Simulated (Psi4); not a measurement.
# C2H7N (dimethylamine) at M06-L/cc-pVDZ

What is the energy change on altering one bond length of C2H7N (dimethylamine) at M06-L/cc-pVDZ? 

The calculation is run with Psi4 1.11.

**Experimental background.**

From NIST CCCBDB, for the gas: dipole moment 1.03 D.

The results are compared with them further down.

**1. Starting point**

C2H7N has 10 atoms, charge 0, and is taken as a singlet. As SMILES, `CNC`. Geometry: relaxed at PBE0-D4/def2-TZVP.

Bond lengths: C1–N2 1.445 Å, N2–C3 1.445 Å, C1–H4 1.092 Å, C1–H5 1.094 Å, C1–H6 1.104 Å, N2–H7 1.011 Å, C3–H8 1.094 Å, C3–H9 1.092 Å, C3–H10 1.104 Å. Some angles: C1–N2–C3 112.8°, C1–N2–H7 109.8°, C3–N2–H7 109.8°, N2–C1–H4 110.0°, N2–C1–H5 109.4°, N2–C1–H6 114.0°, N2–C3–H8 109.4°, N2–C3–H9 110.0°, N2–C3–H10 114.0°, H4–C1–H5 107.5°.

**2. The energy at M06-L/cc-pVDZ**

job.json reads:

```json
{
  "schema_name": "qcschema_input",
  "schema_version": 1,
  "molecule": {
    "schema_name": "qcschema_molecule",
    "schema_version": 2,
    "symbols": ["C", "N", "C", "H", "H", "H", "H", "H", "H", "H"],
    "geometry": [-1.61892837, 0.76968545, -1.41502692, -0.86908504, -0.32956824, 0.96848464, 1.78730297, -0.95223299, 1.05541204, -3.61051073, 1.30485589, -1.34926445, -1.39972014, -0.63268031, -2.918682, -0.50720249, 2.4473843, -1.96323647, -1.30221027, 0.86341587, 2.39730656, 2.18886977, -2.44681739, -0.31577324, 2.28165532, -1.67373043, 2.92435118, 3.04945105, 0.64949887, 0.61642866],
    "molecular_charge": 0,
    "molecular_multiplicity": 1,
    "fix_symmetry": "c1"
  },
  "driver": "energy",
  "model": {
    "method": "m06-l",
    "basis": "cc-pVDZ"
  },
  "keywords": {
    "puream": true,
    "e_convergence": 1e-09,
    "d_convergence": 1e-08,
    "scf_type": "pk",
    "dft_radial_points": 99,
    "dft_spherical_points": 590,
    "scf_properties": ["DIPOLE", "WIBERG_LOWDIN_INDICES", "LOWDIN_CHARGES"]
  }
}
```

On the command line:

```bash
$ psi4 --qcschema job.json -n 1 --memory 1600MB
```

stdout (excerpt; [...] marks lines left out):

```text
[...]
  Running in c1 symmetry.
[...]
  Nuclear repulsion =   84.520059226604715
[...]
  Multiplicity = 1
[...]
  Nalpha       = 13
  Nbeta        = 13
[...]
    Number of basis functions: 77
[...]
   @RKS iter   1:  -134.80727597585548   -2.01070e-01   1.01926e-02 ADIIS/DIIS
[...]
   @RKS iter  11:  -135.14450989786874   -5.40012e-12   5.16263e-09 DIIS
[...]
    Orbital Energies [Eh]
    ---------------------
    Doubly Occupied:
       1A    -14.159167     2A    -10.067710     3A    -10.067705
       4A     -0.862588     5A     -0.658048     6A     -0.585966
       7A     -0.446904     8A     -0.398327     9A     -0.395749
      10A     -0.344492    11A     -0.323760    12A     -0.321666
      13A     -0.181018
[...]
  @RKS Final Energy:  -135.14450989786874
   => Energetics <=
    Nuclear Repulsion Energy =             84.5200592266047153
    One-Electron Energy =                -348.3323746952850684
    Two-Electron Energy =                 149.0863451189471789
    DFT Exchange-Correlation Energy =     -20.4185395481355663
    Empirical Dispersion Energy =           0.0000000000000000
    VV10 Nonlocal Energy =                  0.0000000000000000
    Total Energy =                       -135.1445098978687440
[...]
 Multipole Moments:
 ------------------------------------------------------------------------------------
     Multipole            Electronic (a.u.)      Nuclear  (a.u.)        Total (a.u.)
 ------------------------------------------------------------------------------------
 L = 1.  Multiply by 2.5417464519 to convert [e a0] to [Debye]
 Dipole X            :         -0.9635659            1.0762554            0.1126895
 Dipole Y            :         -0.4300426            0.7389930            0.3089504
 Dipole Z            :          1.0285095           -0.9685735            0.0599360
 Magnitude           :                                                    0.3342777
[...]
```

The result, in JSON:

```text
{
 "driver": "energy",
 "model": {
  "method": "m06-l",
  "basis": "cc-pVDZ"
 },
 "success": true,
 "return_result": -135.14450989786874,
 "properties": {
  "calcinfo_nbasis": 77,
  "calcinfo_nmo": 77,
  "calcinfo_nalpha": 13,
  "calcinfo_nbeta": 13,
  "calcinfo_natom": 10,
  "nuclear_repulsion_energy": 84.52005922660472,
  "return_energy": -135.14450989786874,
  "scf_one_electron_energy": -348.33237469528507,
  "scf_two_electron_energy": 149.08634511894718,
  "scf_xc_energy": -20.418539548135566,
  "scf_dipole_moment": [0.11268948164339232, 0.30895035616071953, 0.05993602169438106],
  "scf_total_energy": -135.14450989786874,
  "scf_iterations": 11
 }
}
```

Wall time 37 s (1 thread of Intel Xeon Platinum 8488C (Sapphire Rapids), shared host); peak memory 1.1 GiB.

**3. The distorted shape: energy and forces at M06-L/cc-pVDZ**

run.py reads:

```python
import numpy as np
from ase.calculators.psi4 import Psi4
from ase import Atoms

mol = Atoms(['C', 'N', 'C', 'H', 'H', 'H', 'H', 'H', 'H', 'H'], positions=[
    [-1.190667, -0.016522, -0.632644],
    [-0.793867, -0.598222, 0.628656],
    [0.611833, -0.927722, 0.674656],
    [-2.244567, 0.266678, -0.597844],
    [-1.074667, -0.758622, -1.428344],
    [-0.602367, 0.871278, -0.922744],
    [-1.023067, 0.033078, 1.384756],
    [0.824333, -1.718622, -0.050944],
    [0.873433, -1.309522, 1.663656],
    [1.613700, 0.343700, 0.326200],
])
calc = Psi4(atoms=mol, method='m06-l', basis='cc-pVDZ', memory='1600MB', num_threads=1, charge=0, multiplicity=1, label='psi4-calc', reference='rks')
calc.psi4.set_options({'puream': True, 'e_convergence': 1e-09, 'd_convergence': 1e-08, 'scf_type': 'pk', 'dft_radial_points': 99, 'dft_spherical_points': 590})
mol.calc = calc

forces = mol.get_forces()
print(f'energy: {mol.get_potential_energy():.6f} eV')
print('forces / eV A^-1')
print(np.round(forces, 5))
```

On the command line:

```bash
$ python run.py
```

psi4-calc.dat (excerpt; [...] marks lines left out):

```text
[...]
  Running in c1 symmetry.
[...]
  Nuclear repulsion =   82.958144709414697
[...]
  Multiplicity = 1
[...]
  Nalpha       = 13
  Nbeta        = 13
[...]
    Number of basis functions: 77
[...]
   @RKS iter   1:  -134.70541345936633   -2.42573e-01   1.04819e-02 ADIIS/DIIS
[...]
   @RKS iter  13:  -135.08103387511960   -7.10543e-13   2.36231e-09 DIIS
[...]
  @RKS Final Energy:  -135.08103387511960
   => Energetics <=
    Nuclear Repulsion Energy =             82.9581447094146966
    One-Electron Energy =                -344.9706263578725611
    Two-Electron Energy =                 147.1999873044276796
    DFT Exchange-Correlation Energy =     -20.2685395310893917
    Empirical Dispersion Energy =           0.0000000000000000
    VV10 Nonlocal Energy =                  0.0000000000000000
    Total Energy =                       -135.0810338751196014
[...]
 Multipole Moments:
 ------------------------------------------------------------------------------------
     Multipole            Electronic (a.u.)      Nuclear  (a.u.)        Total (a.u.)
 ------------------------------------------------------------------------------------
 L = 1.  Multiply by 2.5417464519 to convert [e a0] to [Debye]
 Dipole X            :         -1.6860543            1.3403410           -0.3457133
 Dipole Y            :         -1.0150900            1.0741317            0.0590416
 Dipole Z            :          1.1448517           -1.0604243            0.0844274
 Magnitude           :                                                    0.3607376
[...]
  -Total Gradient:
     Atom            X                  Y                   Z
    ------   -----------------  -----------------  -----------------
       1        0.002282807742     0.001727956248    -0.000840281303
       2       -0.028086268332     0.003466135431     0.004691302686
       3       -0.007297639724    -0.048301067573     0.010012714029
       4        0.004092286008    -0.000746112459     0.000202426043
       5       -0.000573986844     0.002098588888     0.002966174904
       6       -0.003145519937    -0.002559276119    -0.000471674336
       7        0.000920728612    -0.003518532794    -0.004855776368
       8       -0.006030761325    -0.004569216106     0.007413431736
       9       -0.005733523132    -0.005711161552    -0.004424859444
      10        0.043569578641     0.058096711801    -0.014717602101
[...]
```

The script printed:

```text
energy: -3675.742157 eV
forces / eV A^-1
[[-0.11739 -0.08886  0.04321]
 [ 1.44425 -0.17824 -0.24124]
 [ 0.37526  2.48374 -0.51487]
 [-0.21043  0.03837 -0.01041]
 [ 0.02952 -0.10791 -0.15253]
 [ 0.16175  0.1316   0.02425]
 [-0.04735  0.18093  0.24969]
 [ 0.31011  0.23496 -0.38121]
 [ 0.29483  0.29368  0.22754]
 [-2.24044 -2.98745  0.75681]]
```

Run time: 49 s. Hardware: 1 thread of Intel Xeon Platinum 8488C (Sapphire Rapids), shared host; peak memory 1.1 GiB.

**4. What came out**

At M06-L/cc-pVDZ:

| quantity | value |
| --- | --- |
| first shape: total energy | -135.14451 Eh |
| first shape: dipole moment | 0.85 D |
| first shape: HOMO energy | -4.93 eV |
| first shape: LUMO energy | 2.00 eV |
| first shape: HOMO–LUMO gap | 6.92 eV |
| distorted shape: total energy | -135.08103 Eh |
| distorted shape: dipole moment | 0.92 D |
| distorted shape: HOMO energy | -5.40 eV |
| distorted shape: LUMO energy | -0.13 eV |
| distorted shape: HOMO–LUMO gap | 5.27 eV |
| distorted shape: largest force on an atom | 3.810 eV/Å |
| energy change with the C3–H10 bond stretched from 1.104 to 1.656 Å | 1.727 eV |

With the C3–H10 bond stretched from 1.104 to 1.656 Å the energy rises by 1.73 eV (40 kcal/mol). The first shape isn't relaxed at this level, so the change isn't measured from a minimum. The measured dipole moment is 1.03 D (NIST CCCBDB); the computed value is 0.18 D (18 %) too low.
